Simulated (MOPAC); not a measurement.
A run for MOPAC: AM1 on F2H2 (a complex), monomers drawn apart or pushed together.

```
AM1 1SCF PRECISE CHARGE=0 THREADS=1
F2H2

F     -0.00194010 1    -0.04565024 1     0.24123662 1
H     -0.53058077 1    -0.70195368 1    -0.14684528 1
F     -0.13498698 1    -0.31956945 1     2.75802361 1
H      0.01017449 1    -0.09776648 1     1.86467050 1
```

Output:

```
*******************************************************************************
 **                                                                           **
 **                              MOPAC v23.2.5                                **
 **                                                                           **
 *******************************************************************************
 ** MOPAC's Digital Object Identifier: https://doi.org/10.5281/zenodo.6511958 **
 **                                                                           **
 ** Please cite the open-source release paper for use of this MOPAC version:  **
 ** J. E. Moussa and J. J. P. Stewart (2026)                                  **
 ** MOPAC: An open-source semiempirical molecular orbital program             **
 ** J. Open Source Softw., 11(119), 8025, https://doi.org/10.21105/joss.08025 **
 *******************************************************************************

                              AM1 CALCULATION RESULTS

 *******************************************************************************
 *  AM1        - The AM1 Hamiltonian to be used
 *
 *
 *
 *                 CHARGE ON SYSTEM = 0
 *
 *
 *
 *  PRECISE    - TIGHTER CRITERIA TO BE USED
 *  1SCF       - DO 1 SCF AND THEN STOP
 *  THREADS=1  - MULTI-THREADING NOT USED
 *  T=         - A TIME OF 172800.0 SECONDS REQUESTED
 *  DUMP=N     - RESTART FILE WRITTEN EVERY 7200.0 SECONDS REQUESTED
 *******************************************************************************
AM1 1SCF PRECISE CHARGE=0 THREADS=1
 F2H2

   ATOM   CHEMICAL          X               Y               Z
  NUMBER   SYMBOL      (ANGSTROMS)     (ANGSTROMS)     (ANGSTROMS)

     1       F         -0.00194010  *  -0.04565024  *   0.24123662  *
     2       H         -0.53058077  *  -0.70195368  *  -0.14684528  *
     3       F         -0.13498698  *  -0.31956945  *   2.75802361  *
     4       H          0.01017449  *  -0.09776648  *   1.86467050  *



          CARTESIAN COORDINATES

    NO.       ATOM           X           Y           Z

     1         F         -0.0019     -0.0457      0.2412
     2         H         -0.5306     -0.7020     -0.1468
     3         F         -0.1350     -0.3196      2.7580
     4         H          0.0102     -0.0978      1.8647

  H: (AM1): M.J.S. DEWAR ET AL, J. AM. CHEM. SOC. 107 3902-3909 (1985)
  F: (AM1): M.J.S. DEWAR AND E. G. ZOEBISCH, THEOCHEM, 180, 1 (1988).

           Empirical Formula: H2 F2  =     4 atoms



      MOLECULAR POINT GROUP   :   Cs


      RHF CALCULATION, NO. OF DOUBLY OCCUPIED LEVELS = 8


 -------------------------------------------------------------------------------
 AM1 1SCF PRECISE CHARGE=0 THREADS=1
 F2H2



     1SCF WAS SPECIFIED, SO BFGS WAS NOT USED
     SCF FIELD WAS ACHIEVED


                              AM1 CALCULATION
                                                       MOPAC v23.2.5 Linux




          FINAL HEAT OF FORMATION =       -133.81114 KCAL/MOL =    -559.86583 KJ/MOL


          COSMO AREA              =         65.61 SQUARE ANGSTROMS
          COSMO VOLUME            =         44.01 CUBIC ANGSTROMS

          IONIZATION POTENTIAL    =         13.322872 EV
          HOMO LUMO ENERGIES (EV) =        -13.323  4.600
          NO. OF FILLED LEVELS    =          8
          MOLECULAR WEIGHT        =         40.0126         POINT GROUP:  Cs

          MOLECULAR DIMENSIONS (Angstroms)

            Atom       Atom       Distance
            F     3    H     2     2.95651
            H     2    F     1     0.75665
            F     1    H     4     0.00000


          SCF CALCULATIONS        =          1





   ATOM   CHEMICAL          X               Y               Z
  NUMBER   SYMBOL      (ANGSTROMS)     (ANGSTROMS)     (ANGSTROMS)

     1       F         -0.00194010  *  -0.04565024  *   0.24123662  *
     2       H         -0.53058077  *  -0.70195368  *  -0.14684528  *
     3       F         -0.13498698  *  -0.31956945  *   2.75802361  *
     4       H          0.01017449  *  -0.09776648  *   1.86467050  *

                             CARTESIAN COORDINATES

   1    F       -0.001940100    -0.045650240     0.241236620
   2    H       -0.530580770    -0.701953680    -0.146845280
   3    F       -0.134986980    -0.319569450     2.758023610
   4    H        0.010174490    -0.097766480     1.864670500


           Empirical Formula: H2 F2  =     4 atoms



      MOLECULAR POINT GROUP   :   Cs


                  EIGENVALUES
 -49.62638 -46.87326 -18.49332 -16.93277 -15.05991 -14.36655 -13.32870 -13.32287
   4.60025   6.38277


              NET ATOMIC CHARGES AND DIPOLE CONTRIBUTIONS

  ATOM NO.   TYPE          CHARGE      No. of ELECS.   s-Pop       p-Pop
    1          F          -0.269967        7.2700     1.89406     5.37591
    2          H           0.302256        0.6977     0.69774
    3          F          -0.326678        7.3267     1.90228     5.42440
    4          H           0.294390        0.7056     0.70561
 DIPOLE           X         Y         Z       TOTAL
 POINT-CHG.    -0.542    -0.597    -2.217     2.359
 HYBRID        -0.214    -0.245    -0.669     0.744
 SUM           -0.756    -0.841    -2.886     3.100


          ATOMIC ORBITAL ELECTRON POPULATIONS

     Atom    s        px        py        pz
    1  F   1.89406   1.80700   1.70266   1.86625
    2  H   0.69774
    3  F   1.90228   1.98572   1.96680   1.47187
    4  H   0.70561

 **********************
 *                    *
 * JOB ENDED NORMALLY *
 *                    *
 **********************




 == MOPAC DONE ==
```

The run finished.

Cost: roughly 0.03 core-seconds.
